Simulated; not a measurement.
# NH₂O (doublet): wB97M-V, B2PLYP over a scan of the distance N1–O2, cc-pVDZ, part 2 of 3

Gaussian basis; cc-pVDZ, all electrons in the functionals, frozen cores in the correlation of double hybrids and RPA. The steps go on from the part before.

## 9. wB97M-V, 2.482 Å

Contents of in.yaml:

```yaml
crystal:
  periodic: [false, false, false]
  atoms:
    - {symbol: N, position_ang: [0.000000, -0.320856, 1.279862]}
    - {symbol: O, position_ang: [0.000000, 0.278560, -1.128669]}
    - {symbol: H, position_ang: [0.000000, 0.607379, 1.716850]}
    - {symbol: H, position_ang: [0.000000, -0.570338, -1.586504]}
basis:
  gaussian: {orbitals: cc-pVDZ}
magnetization: {spin_polarized: true, initial_magnetization: 1}
hamiltonian: {xc: {name: wB97M-V}}
output: {forces: true, orbitals: {seedname: orbitals}}
```

Started as:

```bash
$ dft run in.yaml --threads 1 --pin off --events-out ev --progress --plain --max-ram 2393MiB
```

The program printed:

```text
Functional definition: wB97M-V
  name "wB97M-V"
  cite "Mardirossian & Head-Gordon, J. Chem. Phys. 144, 214110 (2016) doi:10.1063/1.4952647"
  cite "Becke, J. Chem. Phys. 107, 8554 (1997) doi:10.1063/1.475007"
  cite "Vydrov & Van Voorhis, J. Chem. Phys. 133, 244103 (2010) doi:10.1063/1.3521275"
  # Of w^i u^j: cxij and so on, Table III.
  parameter omega = 0.3/bohr
  parameter cx = 0.15
  parameter cx01 = 1.007
  parameter cx10 = 0.259
  parameter css00 = 0.443
  parameter css04 = -1.437
  parameter css10 = -4.535
  parameter css20 = -3.390
  parameter css43 = 4.278
  parameter cos00 = 1.000
  parameter cos10 = 1.358
  parameter cos20 = 2.924
  parameter cos21 = -8.812
  parameter cos60 = -1.390
  parameter cos61 = 9.142
  parameter b = 6.0
  parameter c = 0.01
  gx(w, u) = 1 - cx + cx01*u + cx10*w
  gss(w, u) = css00 + css04*u^4 + css10*w + css20*w^2 + css43*w^4*u^3
  gos(w, u) = cos00 + cos10*w + (cos20 + cos21*u)*w^2 + (cos60 + cos61*u)*w^6
  exchange = spin_sum(e_x_unif_sr(omega)*gx(b97_w, b97_u_x)) + cx*exact_x_sr(omega) + exact_x_lr(omega)
  correlation = spin_sum(e_c_pw_mod_same_spin*gss(b97_w, b97_u_same))
      + integral(e_c_pw_mod_opposite_spin*gos(b97_w_opposite, b97_u_opposite)) + vv10(b, c)
357 factors; integrals over basis functions are off by at most 1.5e-3 eV
95 factors; integrals over basis functions are off by at most 1.0e-5 eV
mean field evaluation 1: about -3552.6085 eV, gradient 3.9e1 eV
mean field evaluation 2: about -3442.9254 eV, gradient 1.2e2 eV
mean field evaluation 4: about -3560.4189 eV, gradient 6.6e0 eV
mean field evaluation 8: about -3560.6112 eV, gradient 3.5e0 eV
mean field evaluation 16: about -3562.3785 eV, gradient 4.3e-2 eV
mean field evaluation 32: about -3562.3786 eV, gradient 5.9e-3 eV
mean field -3562.37858364 eV, -130.9149982817 hartree, gradient 1.5e-5 eV, S^2 1.654815; 4 other end points of the search recorded, 0 dependent functions left out
the calculation of the forces begins
reference -3562.37860617 eV, -130.9149991096 hartree; 9, 8 occupied and 29, 30 virtual orbitals, 357 factors
Total energy: -3562.37860617 eV, -130.9149991096 hartree
Atom 0 at     0.000000    -0.320856     1.279862 Å, force    -0.000000    -0.931803    -0.780146 eV/Å
Atom 1 at     0.000000     0.278560    -1.128669 Å, force     0.000000     0.812658     0.727076 eV/Å
Atom 2 at     0.000000     0.607379     1.716850 Å, force     0.000000     0.890907     0.188142 eV/Å
Atom 3 at     0.000000    -0.570338    -1.586504 Å, force    -0.000000    -0.771763    -0.135072 eV/Å
Dipole moment:     0.000000    -0.019105     0.024419 e Å
```

Wall time 4.4 s (1 thread of Intel Xeon 6975P-C, shared host).

From the report: ⟨S²⟩ of the determinant 1.655 (pure doublet: 0.75). The determinant is far from a pure spin state, so its energy mixes those of several spin states (harmless only where they are near-degenerate, as at dissociation).

From 1.354 Å: +75.0 kcal/mol.

## 10. wB97M-V, 2.903 Å

Contents of in.yaml:

```yaml
crystal:
  periodic: [false, false, false]
  atoms:
    - {symbol: N, position_ang: [0.000000, -0.374856, 1.496843]}
    - {symbol: O, position_ang: [0.000000, 0.326234, -1.320227]}
    - {symbol: H, position_ang: [0.000000, 0.553379, 1.933831]}
    - {symbol: H, position_ang: [0.000000, -0.522664, -1.778062]}
basis:
  gaussian: {orbitals: cc-pVDZ}
magnetization: {spin_polarized: true, initial_magnetization: 1}
hamiltonian: {xc: {name: wB97M-V}}
output: {orbitals: {seedname: orbitals}}
```

Launched as before.

The program printed (excerpt; [...] marks lines left out):

```text
Functional definition: wB97M-V
  name "wB97M-V"
  cite "Mardirossian & Head-Gordon, J. Chem. Phys. 144, 214110 (2016) doi:10.1063/1.4952647"
  cite "Becke, J. Chem. Phys. 107, 8554 (1997) doi:10.1063/1.475007"
  cite "Vydrov & Van Voorhis, J. Chem. Phys. 133, 244103 (2010) doi:10.1063/1.3521275"
  # Of w^i u^j: cxij and so on, Table III.
[...]
  gx(w, u) = 1 - cx + cx01*u + cx10*w
[...]
356 factors; integrals over basis functions are off by at most 1.4e-3 eV
95 factors; integrals over basis functions are off by at most 1.9e-5 eV
[...]
mean field -3562.21984357 eV, -130.9091646918 hartree, gradient 2.1e-6 eV, S^2 1.733063; 7 other end points of the search recorded, 0 dependent functions left out
reference -3562.21986686 eV, -130.9091655477 hartree; 9, 8 occupied and 29, 30 virtual orbitals, 356 factors
Total energy: -3562.21986686 eV, -130.9091655477 hartree
```

Run time: 8 s. Hardware: 1 thread of Intel Xeon 6975P-C, shared host.

From the report: ⟨S²⟩ of the determinant 1.733 (pure doublet: 0.75). The determinant is far from a pure spin state, so its energy mixes those of several spin states (harmless only where they are near-degenerate, as at dissociation).

From 1.354 Å: +78.7 kcal/mol.

## 11. wB97M-V, 3.671 Å

Contents of in.yaml:

```yaml
crystal:
  periodic: [false, false, false]
  atoms:
    - {symbol: N, position_ang: [0.000000, -0.473365, 1.892665]}
    - {symbol: O, position_ang: [0.000000, 0.413201, -1.669672]}
    - {symbol: H, position_ang: [0.000000, 0.454870, 2.329653]}
    - {symbol: H, position_ang: [0.000000, -0.435697, -2.127507]}
basis:
  gaussian: {orbitals: cc-pVDZ}
magnetization: {spin_polarized: true, initial_magnetization: 1}
hamiltonian: {xc: {name: wB97M-V}}
output: {orbitals: {seedname: orbitals}}
```

Launched as before.

The program printed (excerpt; [...] marks lines left out):

```text
Functional definition: wB97M-V
  name "wB97M-V"
  cite "Mardirossian & Head-Gordon, J. Chem. Phys. 144, 214110 (2016) doi:10.1063/1.4952647"
  cite "Becke, J. Chem. Phys. 107, 8554 (1997) doi:10.1063/1.475007"
  cite "Vydrov & Van Voorhis, J. Chem. Phys. 133, 244103 (2010) doi:10.1063/1.3521275"
  # Of w^i u^j: cxij and so on, Table III.
[...]
  gx(w, u) = 1 - cx + cx01*u + cx10*w
[...]
356 factors; integrals over basis functions are off by at most 1.4e-3 eV
95 factors; integrals over basis functions are off by at most 3.9e-5 eV
[...]
mean field -3562.11595030 eV, -130.9053466846 hartree, gradient 4.3e-6 eV, S^2 1.755517; 7 other end points of the search recorded, 0 dependent functions left out
reference -3562.11597503 eV, -130.9053475934 hartree; 9, 8 occupied and 29, 30 virtual orbitals, 356 factors
Total energy: -3562.11597503 eV, -130.9053475934 hartree
```

Run time: 11 s. Hardware: 1 thread of Intel Xeon 6975P-C, shared host.

From the report: ⟨S²⟩ of the determinant 1.756 (pure doublet: 0.75). The determinant is far from a pure spin state, so its energy mixes those of several spin states (harmless only where they are near-degenerate, as at dissociation).

From 1.354 Å: +81.1 kcal/mol.

## 12. wB97M-V, 4.693 Å

Contents of in.yaml:

```yaml
crystal:
  periodic: [false, false, false]
  atoms:
    - {symbol: N, position_ang: [0.000000, -0.586527, 2.282254]}
    - {symbol: O, position_ang: [0.000000, 0.546858, -2.271831]}
    - {symbol: H, position_ang: [0.000000, 0.341708, 2.719242]}
    - {symbol: H, position_ang: [0.000000, -0.302040, -2.729666]}
basis:
  gaussian: {orbitals: cc-pVDZ}
magnetization: {spin_polarized: true, initial_magnetization: 1}
hamiltonian: {xc: {name: wB97M-V}}
output: {forces: true, orbitals: {seedname: orbitals}}
```

The command is unchanged.

The program printed:

```text
Functional definition: wB97M-V
  name "wB97M-V"
  cite "Mardirossian & Head-Gordon, J. Chem. Phys. 144, 214110 (2016) doi:10.1063/1.4952647"
  cite "Becke, J. Chem. Phys. 107, 8554 (1997) doi:10.1063/1.475007"
  cite "Vydrov & Van Voorhis, J. Chem. Phys. 133, 244103 (2010) doi:10.1063/1.3521275"
  # Of w^i u^j: cxij and so on, Table III.
  parameter omega = 0.3/bohr
  parameter cx = 0.15
  parameter cx01 = 1.007
  parameter cx10 = 0.259
  parameter css00 = 0.443
  parameter css04 = -1.437
  parameter css10 = -4.535
  parameter css20 = -3.390
  parameter css43 = 4.278
  parameter cos00 = 1.000
  parameter cos10 = 1.358
  parameter cos20 = 2.924
  parameter cos21 = -8.812
  parameter cos60 = -1.390
  parameter cos61 = 9.142
  parameter b = 6.0
  parameter c = 0.01
  gx(w, u) = 1 - cx + cx01*u + cx10*w
  gss(w, u) = css00 + css04*u^4 + css10*w + css20*w^2 + css43*w^4*u^3
  gos(w, u) = cos00 + cos10*w + (cos20 + cos21*u)*w^2 + (cos60 + cos61*u)*w^6
  exchange = spin_sum(e_x_unif_sr(omega)*gx(b97_w, b97_u_x)) + cx*exact_x_sr(omega) + exact_x_lr(omega)
  correlation = spin_sum(e_c_pw_mod_same_spin*gss(b97_w, b97_u_same))
      + integral(e_c_pw_mod_opposite_spin*gos(b97_w_opposite, b97_u_opposite)) + vv10(b, c)
355 factors; integrals over basis functions are off by at most 1.4e-3 eV
95 factors; integrals over basis functions are off by at most 6.5e-5 eV
mean field evaluation 1: about -3544.5995 eV, gradient 4.4e1 eV
mean field evaluation 2: about -3304.1704 eV, gradient 1.3e2 eV
mean field evaluation 4: about -3484.9166 eV, gradient 8.6e1 eV
mean field evaluation 8: about -3549.7426 eV, gradient 2.0e1 eV
mean field evaluation 16: about -3562.0897 eV, gradient 2.2e-3 eV
mean field evaluation 32: about -3560.9357 eV, gradient 1.5e1 eV
mean field evaluation 64: about -3561.2564 eV, gradient 1.3e-3 eV
mean field -3562.08969293 eV, -130.9043817442 hartree, gradient 1.3e-9 eV, S^2 1.756850; 6 other end points of the search recorded, 0 dependent functions left out
the calculation of the forces begins
reference -3562.08971971 eV, -130.9043827280 hartree; 9, 8 occupied and 29, 30 virtual orbitals, 355 factors
Total energy: -3562.08971971 eV, -130.9043827280 hartree
Atom 0 at     0.000000    -0.586527     2.282254 Å, force     0.000000    -0.865487    -0.405669 eV/Å
Atom 1 at     0.000000     0.546858    -2.271831 Å, force     0.000000     0.703242     0.373341 eV/Å
Atom 2 at     0.000000     0.341708     2.719242 Å, force    -0.000000     0.863122     0.396049 eV/Å
Atom 3 at     0.000000    -0.302040    -2.729666 Å, force     0.000000    -0.700877    -0.363721 eV/Å
Dipole moment:     0.000000    -0.016591    -0.029157 e Å
```

Wall time 14 s (1 thread of Intel Xeon 6975P-C, shared host).

From the report: ⟨S²⟩ of the determinant 1.757 (pure doublet: 0.75). The determinant is far from a pure spin state, so its energy mixes those of several spin states (harmless only where they are near-degenerate, as at dissociation).

From 1.354 Å: +81.7 kcal/mol.

## 13. B2PLYP, 1.075 Å

Contents of in.yaml:

```yaml
crystal:
  periodic: [false, false, false]
  atoms:
    - {symbol: N, position_ang: [0.000000, -0.140384, 0.554704]}
    - {symbol: O, position_ang: [0.000000, 0.119234, -0.488475]}
    - {symbol: H, position_ang: [0.000000, 0.787851, 0.991692]}
    - {symbol: H, position_ang: [0.000000, -0.729664, -0.946310]}
basis:
  gaussian: {orbitals: cc-pVDZ}
magnetization: {spin_polarized: true, initial_magnetization: 1}
hamiltonian: {xc: {name: B2PLYP}}
correlation: {electrons: outside_noble_gas}
```

Launched as before.

The program printed (excerpt; [...] marks lines left out):

```text
Functional definition: B2PLYP
  name "B2PLYP"
  cite "Grimme, J. Chem. Phys. 124, 034108 (2006) doi:10.1063/1.2148954"
  cite "Becke, Phys. Rev. A 38, 3098 (1988) doi:10.1103/PhysRevA.38.3098"
  cite "Lee, Yang & Parr, Phys. Rev. B 37, 785 (1988) doi:10.1103/PhysRevB.37.785"
[...]
353 factors; integrals over basis functions are off by at most 1.4e-3 eV
[...]
mean field -3557.44932362 eV, -130.7338513172 hartree, gradient 2.0e-6 eV, S^2 0.754670; 0 other end points of the search recorded, 0 dependent functions left out
2 core orbitals not correlated: weight in the atoms' cores, before any rotation towards them, 1.000 or more for the frozen orbitals, at most 0.000 for the correlated occupied ones
reference -3557.44940691 eV, -130.7338543780 hartree; 7, 6 occupied and 29, 30 virtual orbitals, 353 factors
second order -10.44400115 eV of doubles, -0.00000000 eV of singles
Total energy: -3560.26928722 eV, -130.8374830680 hartree
```

Wall time 0.54 s (1 thread of Intel Xeon 6975P-C, shared host).

From the report: ⟨S²⟩ of the determinant 0.755 (pure doublet: 0.75).

## 14. B2PLYP, 1.205 Å

Contents of in.yaml:

```yaml
crystal:
  periodic: [false, false, false]
  atoms:
    - {symbol: N, position_ang: [0.000000, -0.157059, 0.621705]}
    - {symbol: O, position_ang: [0.000000, 0.133955, -0.547626]}
    - {symbol: H, position_ang: [0.000000, 0.771176, 1.058693]}
    - {symbol: H, position_ang: [0.000000, -0.714943, -1.005461]}
basis:
  gaussian: {orbitals: cc-pVDZ}
magnetization: {spin_polarized: true, initial_magnetization: 1}
hamiltonian: {xc: {name: B2PLYP}}
correlation: {electrons: outside_noble_gas}
```

Same command.

The program printed (excerpt; [...] marks lines left out):

```text
Functional definition: B2PLYP
  name "B2PLYP"
  cite "Grimme, J. Chem. Phys. 124, 034108 (2006) doi:10.1063/1.2148954"
  cite "Becke, Phys. Rev. A 38, 3098 (1988) doi:10.1103/PhysRevA.38.3098"
  cite "Lee, Yang & Parr, Phys. Rev. B 37, 785 (1988) doi:10.1103/PhysRevB.37.785"
[...]
352 factors; integrals over basis functions are off by at most 1.5e-3 eV
[...]
mean field -3560.00825695 eV, -130.8278903826 hartree, gradient 6.8e-6 eV, S^2 0.755340; 0 other end points of the search recorded, 0 dependent functions left out
2 core orbitals not correlated: weight in the atoms' cores, before any rotation towards them, 1.000 or more for the frozen orbitals, at most 0.000 for the correlated occupied ones
reference -3560.00833836 eV, -130.8278933744 hartree; 7, 6 occupied and 29, 30 virtual orbitals, 352 factors
second order -10.74664307 eV of doubles, -0.00000000 eV of singles
Total energy: -3562.90993199 eV, -130.9345249735 hartree
```

It took 0.6 s on 1 thread of Intel Xeon 6975P-C, shared host.

From the report: ⟨S²⟩ of the determinant 0.755 (pure doublet: 0.75).

## 15. B2PLYP, 1.354 Å

Contents of in.yaml:

```yaml
crystal:
  periodic: [false, false, false]
  atoms:
    - {symbol: N, position_ang: [0.000000, -0.176115, 0.698274]}
    - {symbol: O, position_ang: [0.000000, 0.150778, -0.615224]}
    - {symbol: H, position_ang: [0.000000, 0.752120, 1.135262]}
    - {symbol: H, position_ang: [0.000000, -0.698120, -1.073059]}
basis:
  gaussian: {orbitals: cc-pVDZ}
magnetization: {spin_polarized: true, initial_magnetization: 1}
hamiltonian: {xc: {name: B2PLYP}}
correlation: {electrons: outside_noble_gas}
```

Launched as before.

The program printed (excerpt; [...] marks lines left out):

```text
Functional definition: B2PLYP
  name "B2PLYP"
  cite "Grimme, J. Chem. Phys. 124, 034108 (2006) doi:10.1063/1.2148954"
  cite "Becke, Phys. Rev. A 38, 3098 (1988) doi:10.1103/PhysRevA.38.3098"
  cite "Lee, Yang & Parr, Phys. Rev. B 37, 785 (1988) doi:10.1103/PhysRevB.37.785"
[...]
355 factors; integrals over basis functions are off by at most 1.6e-3 eV
[...]
mean field -3560.66732492 eV, -130.8521106838 hartree, gradient 2.6e-6 eV, S^2 0.755683; 0 other end points of the search recorded, 0 dependent functions left out
2 core orbitals not correlated: weight in the atoms' cores, before any rotation towards them, 1.000 or more for the frozen orbitals, at most 0.000 for the correlated occupied ones
reference -3560.66740495 eV, -130.8521136250 hartree; 7, 6 occupied and 29, 30 virtual orbitals, 355 factors
second order -11.08760775 eV of doubles, -0.00000000 eV of singles
Total energy: -3563.66105904 eV, -130.9621283837 hartree
```

Run time: 0.54 s. Hardware: 1 thread of Intel Xeon 6975P-C, shared host.

From the report: ⟨S²⟩ of the determinant 0.756 (pure doublet: 0.75).

## 16. B2PLYP, 1.503 Å

Contents of in.yaml:

```yaml
crystal:
  periodic: [false, false, false]
  atoms:
    - {symbol: N, position_ang: [0.000000, -0.195283, 0.775292]}
    - {symbol: O, position_ang: [0.000000, 0.167700, -0.683218]}
    - {symbol: H, position_ang: [0.000000, 0.732952, 1.212280]}
    - {symbol: H, position_ang: [0.000000, -0.681198, -1.141053]}
basis:
  gaussian: {orbitals: cc-pVDZ}
magnetization: {spin_polarized: true, initial_magnetization: 1}
hamiltonian: {xc: {name: B2PLYP}}
correlation: {electrons: outside_noble_gas}
```

Same command.

The program printed (excerpt; [...] marks lines left out):

```text
Functional definition: B2PLYP
  name "B2PLYP"
  cite "Grimme, J. Chem. Phys. 124, 034108 (2006) doi:10.1063/1.2148954"
  cite "Becke, Phys. Rev. A 38, 3098 (1988) doi:10.1103/PhysRevA.38.3098"
  cite "Lee, Yang & Parr, Phys. Rev. B 37, 785 (1988) doi:10.1103/PhysRevB.37.785"
[...]
357 factors; integrals over basis functions are off by at most 1.4e-3 eV
[...]
mean field -3560.31314943 eV, -130.8390949746 hartree, gradient 2.4e-6 eV, S^2 0.756281; 0 other end points of the search recorded, 0 dependent functions left out
2 core orbitals not correlated: weight in the atoms' cores, before any rotation towards them, 1.000 or more for the frozen orbitals, at most 0.000 for the correlated occupied ones
reference -3560.31322885 eV, -130.8390978932 hartree; 7, 6 occupied and 29, 30 virtual orbitals, 357 factors
second order -11.39026191 eV of doubles, -0.00000000 eV of singles
Total energy: -3563.38859956 eV, -130.9521156824 hartree
```

Wall time 0.57 s (1 thread of Intel Xeon 6975P-C, shared host).

From the report: ⟨S²⟩ of the determinant 0.756 (pure doublet: 0.75).

From 1.354 Å: +6.3 kcal/mol.

## 17. B2PLYP, 1.670 Å

Contents of in.yaml:

```yaml
crystal:
  periodic: [false, false, false]
  atoms:
    - {symbol: N, position_ang: [0.000000, -0.216703, 0.861363]}
    - {symbol: O, position_ang: [0.000000, 0.186611, -0.759204]}
    - {symbol: H, position_ang: [0.000000, 0.711532, 1.298351]}
    - {symbol: H, position_ang: [0.000000, -0.662287, -1.217039]}
basis:
  gaussian: {orbitals: cc-pVDZ}
magnetization: {spin_polarized: true, initial_magnetization: 1}
hamiltonian: {xc: {name: B2PLYP}}
correlation: {electrons: outside_noble_gas}
```

Same command.

The program printed (excerpt; [...] marks lines left out):

```text
Functional definition: B2PLYP
  name "B2PLYP"
  cite "Grimme, J. Chem. Phys. 124, 034108 (2006) doi:10.1063/1.2148954"
  cite "Becke, Phys. Rev. A 38, 3098 (1988) doi:10.1103/PhysRevA.38.3098"
  cite "Lee, Yang & Parr, Phys. Rev. B 37, 785 (1988) doi:10.1103/PhysRevB.37.785"
[...]
354 factors; integrals over basis functions are off by at most 1.4e-3 eV
[...]
mean field -3559.51002549 eV, -130.8095807141 hartree, gradient 1.3e-6 eV, S^2 0.776637; 2 other end points of the search recorded, 0 dependent functions left out
2 core orbitals not correlated: weight in the atoms' cores, before any rotation towards them, 1.000 or more for the frozen orbitals, at most 0.000 for the correlated occupied ones
reference -3559.51010527 eV, -130.8095836461 hartree; 7, 6 occupied and 29, 30 virtual orbitals, 354 factors
second order -11.59232421 eV of doubles, -0.00000000 eV of singles
Total energy: -3562.64003281 eV, -130.9246063615 hartree
```

Wall time 0.9 s (1 thread of Intel Xeon 6975P-C, shared host).

From the report: ⟨S²⟩ of the determinant 0.777 (pure doublet: 0.75).

From 1.354 Å: +23.5 kcal/mol.

## 18. B2PLYP, 1.869 Å

Contents of in.yaml:

```yaml
crystal:
  periodic: [false, false, false]
  atoms:
    - {symbol: N, position_ang: [0.000000, -0.242228, 0.963926]}
    - {symbol: O, position_ang: [0.000000, 0.209145, -0.849750]}
    - {symbol: H, position_ang: [0.000000, 0.686007, 1.400914]}
    - {symbol: H, position_ang: [0.000000, -0.639753, -1.307585]}
basis:
  gaussian: {orbitals: cc-pVDZ}
magnetization: {spin_polarized: true, initial_magnetization: 1}
hamiltonian: {xc: {name: B2PLYP}}
correlation: {electrons: outside_noble_gas}
```

Launched as before.

The program printed (excerpt; [...] marks lines left out):

```text
Functional definition: B2PLYP
  name "B2PLYP"
  cite "Grimme, J. Chem. Phys. 124, 034108 (2006) doi:10.1063/1.2148954"
  cite "Becke, Phys. Rev. A 38, 3098 (1988) doi:10.1103/PhysRevA.38.3098"
  cite "Lee, Yang & Parr, Phys. Rev. B 37, 785 (1988) doi:10.1103/PhysRevB.37.785"
[...]
354 factors; integrals over basis functions are off by at most 1.4e-3 eV
[...]
mean field -3558.75121209 eV, -130.7816948362 hartree, gradient 2.7e-6 eV, S^2 1.213782; 2 other end points of the search recorded, 0 dependent functions left out
2 core orbitals not correlated: weight in the atoms' cores, before any rotation towards them, 1.000 or more for the frozen orbitals, at most 0.000 for the correlated occupied ones
reference -3558.75129565 eV, -130.7816979067 hartree; 7, 6 occupied and 29, 30 virtual orbitals, 354 factors
second order -9.99610061 eV of doubles, -0.00000000 eV of singles
Total energy: -3561.45024281 eV, -130.8808823856 hartree
```

It took 1.2 s on 1 thread of Intel Xeon 6975P-C, shared host.

From the report: ⟨S²⟩ of the determinant 1.214 (pure doublet: 0.75).

From 1.354 Å: +51.0 kcal/mol.

## 19. B2PLYP, 2.208 Å

Contents of in.yaml:

```yaml
crystal:
  periodic: [false, false, false]
  atoms:
    - {symbol: N, position_ang: [0.000000, -0.285711, 1.138645]}
    - {symbol: O, position_ang: [0.000000, 0.247533, -1.003997]}
    - {symbol: H, position_ang: [0.000000, 0.642524, 1.575633]}
    - {symbol: H, position_ang: [0.000000, -0.601365, -1.461832]}
basis:
  gaussian: {orbitals: cc-pVDZ}
magnetization: {spin_polarized: true, initial_magnetization: 1}
hamiltonian: {xc: {name: B2PLYP}}
correlation: {electrons: outside_noble_gas}
```

The command is unchanged.

The program printed (excerpt; [...] marks lines left out):

```text
Functional definition: B2PLYP
  name "B2PLYP"
  cite "Grimme, J. Chem. Phys. 124, 034108 (2006) doi:10.1063/1.2148954"
  cite "Becke, Phys. Rev. A 38, 3098 (1988) doi:10.1103/PhysRevA.38.3098"
  cite "Lee, Yang & Parr, Phys. Rev. B 37, 785 (1988) doi:10.1103/PhysRevB.37.785"
[...]
356 factors; integrals over basis functions are off by at most 1.5e-3 eV
[...]
mean field -3558.40579590 eV, -130.7690010254 hartree, gradient 1.6e-6 eV, S^2 1.607495; 7 other end points of the search recorded, 0 dependent functions left out
2 core orbitals not correlated: weight in the atoms' cores, before any rotation towards them, 1.000 or more for the frozen orbitals, at most 0.000 for the correlated occupied ones
reference -3558.40588439 eV, -130.7690042770 hartree; 7, 6 occupied and 29, 30 virtual orbitals, 356 factors
second order -8.66159204 eV of doubles, -0.00000000 eV of singles
Total energy: -3560.74451424 eV, -130.8549473389 hartree
```

It took 2.2 s on 1 thread of Intel Xeon 6975P-C, shared host.

From the report: ⟨S²⟩ of the determinant 1.607 (pure doublet: 0.75). The determinant is far from a pure spin state, so its energy mixes those of several spin states (harmless only where they are near-degenerate, as at dissociation).

From 1.354 Å: +67.3 kcal/mol.

(Continued in part 3 of 3.)
